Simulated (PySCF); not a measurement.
# USVWN5/STO-3G run of N2H3 (SMILES [NH]N)

Aim: the energy change on altering one bond length of N2H3 at USVWN5/STO-3G, from 2 runs. The job is set up through a Python script.

The results are computed with PySCF 2.14.0.

7 further runs of the same task are left out: 7 set aside as unsound or not needed.

## 1. The molecule

The species is N2H3 (5 atoms), meant as a doublet with charge 0. As SMILES, `[NH]N`. The coordinates come from a PBE0-D4/def2-TZVP relaxation. This is one conformer, not always the lowest.

Bond lengths: N1–N2 1.338 Å, N1–H3 1.021 Å, N2–H4 1.008 Å, N2–H5 1.012 Å. Angles: N1–N2–H4 113.9°, N1–N2–H5 120.9°, N2–N1–H3 106.1°, H4–N2–H5 114.6°.

## 2. The energy at USVWN5/STO-3G

Input file mol.xyz:

```xyz
5

N     -0.187600    -0.818050     0.454040
N     -0.128660     0.235610    -0.368450
H      0.759840    -0.951450     0.811270
H     -1.030950     0.592300    -0.640030
H      0.587360     0.941580    -0.256830
```

Input file run.py:

```python
from pyscf import gto, dft

system = gto.M(
    atom='mol.xyz',
    max_memory=1860,
    spin=1,
    verbose=4,
    basis='sto-3g',
)

mf = dft.UKS(system)
mf.xc = 'svwn'
mf.conv_tol = 1e-10
mf.grids.level = 5
mf.kernel()
if not mf.converged:
    mf = mf.newton().run(mf.mo_coeff, mf.mo_occ)

etot = mf.e_tot
print(f'total energy: {etot:.8f} hartree')
```

Launch:

```
$ OMP_NUM_THREADS=1 python run.py
```

Standard output:

```text
PySCF version 2.14.0

[INPUT] num. atoms = 5
[INPUT] num. electrons = 17
[INPUT] charge = 0
[INPUT] spin (= nelec alpha-beta = 2S) = 1
[INPUT] symmetry False subgroup None
[INPUT] Mole.unit = angstrom
[INPUT] Symbol           X                Y                Z      unit          X                Y                Z       unit  Magmom
[INPUT]  1 N     -0.187600000000  -0.818050000000   0.454040000000 AA   -0.354512620968  -1.545890456200   0.858011249598 Bohr   0.0
[INPUT]  2 N     -0.128660000000   0.235610000000  -0.368450000000 AA   -0.243132163187   0.445238372209  -0.696269590596 Bohr   0.0
[INPUT]  3 H      0.759840000000  -0.951450000000   0.811270000000 AA    1.435889498490  -1.797979921217   1.533078113076 Bohr   0.0
[INPUT]  4 H     -1.030950000000   0.592300000000  -0.640030000000 AA   -1.948213148120   1.119284783580  -1.209481411505 Bohr   0.0
[INPUT]  5 H      0.587360000000   0.941580000000  -0.256830000000 AA    1.109949536525   1.779328324368  -0.485338360572 Bohr   0.0

nuclear repulsion = 36.7279947010529
number of shells = 9
number of NR pGTOs = 39
number of NR cGTOs = 13
basis = sto-3g
ecp = {}

******** <class 'pyscf.dft.uks.UKS'> ********
method = UKS
initial guess = minao
damping factor = 0
level_shift factor = 0
DIIS = <class 'pyscf.scf.diis.CDIIS'>
diis_start_cycle = 1
diis_space = 8
diis_damp = 0
SCF conv_tol = 1e-10
SCF conv_tol_grad = None
SCF max_cycles = 50
direct_scf = True
direct_scf_tol = 1e-13
number electrons alpha = 9  beta = 8
XC library pyscf.dft.libxc version 7.0.0
    S. Lehtola, C. Steigemann, M. J.T. Oliveira, and M. A.L. Marques.,  SoftwareX 7, 1–5 (2018)
XC functionals = svwn
    P. A. M. Dirac.,  Math. Proc. Cambridge Philos. Soc. 26, 376 (1930)
    F. Bloch.,  Z. Phys. 57, 545 (1929)
    S. H. Vosko, L. Wilk, and M. Nusair.,  Can. J. Phys. 58, 1200 (1980)
radial grids:
    Treutler-Ahlrichs [JCP 102, 346 (1995); DOI:10.1063/1.469408] (M4) radial grids

becke partition: Becke, JCP 88, 2547 (1988); DOI:10.1063/1.454033
pruning grids: <function nwchem_prune>
grids dens level: 5
symmetrized grids: False
atomic radii adjust function: <function treutler_atomic_radii_adjust>
small_rho_cutoff = 0
Set gradient conv threshold to 1e-05
tot grids = 154848
init E= -109.032652247246
[... the frontier-level lines of each cycle are left out ...]

cycle= 1 E= -108.769334758295  delta_E= 0.263  |g|= 0.226  |ddm|= 2.02
cycle= 2 E= -108.757079762803  delta_E= 0.0123  |g|= 0.274  |ddm|= 0.828
cycle= 3 E= -108.808405183966  delta_E= -0.0513  |g|= 0.0707  |ddm|= 0.493
cycle= 4 E= -108.811304238239  delta_E= -0.0029  |g|= 0.0123  |ddm|=  0.1
cycle= 5 E= -108.811398389422  delta_E= -9.42e-05  |g|= 0.00109  |ddm|= 0.0184
cycle= 6 E= -108.81139959585  delta_E= -1.21e-06  |g|= 0.000207  |ddm|= 0.00306
cycle= 7 E= -108.811399641207  delta_E= -4.54e-08  |g|= 4.08e-05  |ddm|= 0.000618
cycle= 8 E= -108.811399643243  delta_E= -2.04e-09  |g|= 3.28e-06  |ddm|= 0.000126
cycle= 9 E= -108.811399643257  delta_E= -1.46e-11  |g|= 4.92e-07  |ddm|= 1.11e-05
Extra cycle  E= -108.811399643257  delta_E= -2.84e-14  |g|= 6.04e-07  |ddm|= 2.01e-06
converged SCF energy = -108.811399643257  <S^2> = 0.75078995  2S+1 = 2.0007898
total energy: -108.81139964 hartree
```

Wall time 2 s (1 thread of Arm Neoverse V1, shared host); peak memory 0.14 GiB.

## 3. The distorted shape, same level

Input file run.py:

```python
from pyscf import gto, dft

system = gto.M(
    atom=[
    ('N', (-0.007171, -0.889377, 0.508347)),
    ('N', (0.051769, 0.164283, -0.314143)),
    ('H', (0.940269, -1.022777, 0.865577)),
    ('H', (-1.030950, 0.592300, -0.640030)),
    ('H', (0.767789, 0.870253, -0.202523)),
],
    charge=0,
    basis='sto-3g',
    spin=1,
    verbose=4,
    max_memory=1860,
)

mf = dft.UKS(system)
mf.xc = 'svwn'
mf.grids.level = 5
mf.conv_tol = 1e-10
mf.kernel()
if not mf.converged:
    mf = mf.newton().run(mf.mo_coeff, mf.mo_occ)

energy = mf.e_tot
print('Final energy', energy)
```

Launch:

```
$ OMP_NUM_THREADS=1 python run.py
```

Standard output:

```text
PySCF version 2.14.0

[INPUT] num. atoms = 5
[INPUT] num. electrons = 17
[INPUT] charge = 0
[INPUT] spin (= nelec alpha-beta = 2S) = 1
[INPUT] symmetry False subgroup None
[INPUT] Mole.unit = angstrom
[INPUT] Symbol           X                Y                Z      unit          X                Y                Z       unit  Magmom
[INPUT]  1 N     -0.007171000000  -0.889377000000   0.508347000000 AA   -0.013551226039  -1.680678951487   0.960636606244 Bohr   0.0
[INPUT]  2 N      0.051769000000   0.164283000000  -0.314143000000 AA    0.097829231743   0.310449876922  -0.593644233949 Bohr   0.0
[INPUT]  3 H      0.940269000000  -1.022777000000   0.865577000000 AA    1.776850893419  -1.932768416504   1.635703469723 Bohr   0.0
[INPUT]  4 H     -1.030950000000   0.592300000000  -0.640030000000 AA   -1.948213148120   1.119284783580  -1.209481411505 Bohr   0.0
[INPUT]  5 H      0.767789000000   0.870253000000  -0.202523000000 AA    1.450910931454   1.644539829081  -0.382713003925 Bohr   0.0

nuclear repulsion = 35.9325180953539
number of shells = 9
number of NR pGTOs = 39
number of NR cGTOs = 13
basis = sto-3g
ecp = {}

******** <class 'pyscf.dft.uks.UKS'> ********
method = UKS
initial guess = minao
damping factor = 0
level_shift factor = 0
DIIS = <class 'pyscf.scf.diis.CDIIS'>
diis_start_cycle = 1
diis_space = 8
diis_damp = 0
SCF conv_tol = 1e-10
SCF conv_tol_grad = None
SCF max_cycles = 50
direct_scf = True
direct_scf_tol = 1e-13
number electrons alpha = 9  beta = 8
XC library pyscf.dft.libxc version 7.0.0
    S. Lehtola, C. Steigemann, M. J.T. Oliveira, and M. A.L. Marques.,  SoftwareX 7, 1–5 (2018)
XC functionals = svwn
    P. A. M. Dirac.,  Math. Proc. Cambridge Philos. Soc. 26, 376 (1930)
    F. Bloch.,  Z. Phys. 57, 545 (1929)
    S. H. Vosko, L. Wilk, and M. Nusair.,  Can. J. Phys. 58, 1200 (1980)
radial grids:
    Treutler-Ahlrichs [JCP 102, 346 (1995); DOI:10.1063/1.469408] (M4) radial grids

becke partition: Becke, JCP 88, 2547 (1988); DOI:10.1063/1.454033
pruning grids: <function nwchem_prune>
grids dens level: 5
symmetrized grids: False
atomic radii adjust function: <function treutler_atomic_radii_adjust>
small_rho_cutoff = 0
Set gradient conv threshold to 1e-05
tot grids = 154848
init E= -108.934647803991
[... the frontier-level lines of each cycle are left out ...]

cycle= 1 E= -108.747182347088  delta_E= 0.187  |g|= 0.241  |ddm|= 2.01
cycle= 2 E= -108.703735265512  delta_E= 0.0434  |g|= 0.349  |ddm|= 1.05
cycle= 3 E= -108.792573317545  delta_E= -0.0888  |g|= 0.079  |ddm|= 0.73
cycle= 4 E= -108.796202381203  delta_E= -0.00363  |g|= 0.0237  |ddm|= 0.123
cycle= 5 E= -108.796536295811  delta_E= -0.000334  |g|= 0.00317  |ddm|= 0.0352
cycle= 6 E= -108.796548561503  delta_E= -1.23e-05  |g|= 0.000503  |ddm|= 0.0101
cycle= 7 E= -108.796548763505  delta_E= -2.02e-07  |g|= 9.97e-05  |ddm|= 0.0011
cycle= 8 E= -108.796548774579  delta_E= -1.11e-08  |g|= 2.07e-05  |ddm|= 0.000287
cycle= 9 E= -108.796548774936  delta_E= -3.57e-10  |g|= 2.96e-06  |ddm|= 4.63e-05
cycle= 10 E= -108.796548774946  delta_E= -9.49e-12  |g|= 3.23e-07  |ddm|= 9.49e-06
Extra cycle  E= -108.796548774946  delta_E= -5.68e-14  |g|= 2.36e-07  |ddm|= 1.66e-06
converged SCF energy = -108.796548774946  <S^2> = 0.75086802  2S+1 = 2.0008678
Final energy -108.79654877494556
```

Run time: 2.2 s. Hardware: 1 thread of Arm Neoverse V1, shared host; peak memory 0.14 GiB.

## 4. Results

At USVWN5/STO-3G:

| quantity | value |
| --- | --- |
| first shape: total energy | -108.81140 Eh |
| first shape: dipole moment | 2.57 D |
| first shape: HOMO energy (highest over α and β) | -0.10 eV |
| first shape: LUMO energy (lowest over α and β) | 1.60 eV |
| first shape: ⟨S²⟩ | 0.751 |
| distorted shape: total energy | -108.79655 Eh |
| distorted shape: dipole moment | 2.57 D |
| distorted shape: HOMO energy (highest over α and β) | 0.00 eV |
| distorted shape: LUMO energy (lowest over α and β) | 1.65 eV |
| distorted shape: ⟨S²⟩ | 0.751 |
| energy change with the N2–H4 bond stretched from 1.008 to 1.209 Å | 0.404 eV |

What this shows: With the N2–H4 bond stretched from 1.008 to 1.209 Å the energy rises by 0.40 eV (9.3 kcal/mol). The first shape isn't relaxed at this level, so the change isn't measured from a minimum. The minimal basis adds a large error of its own.
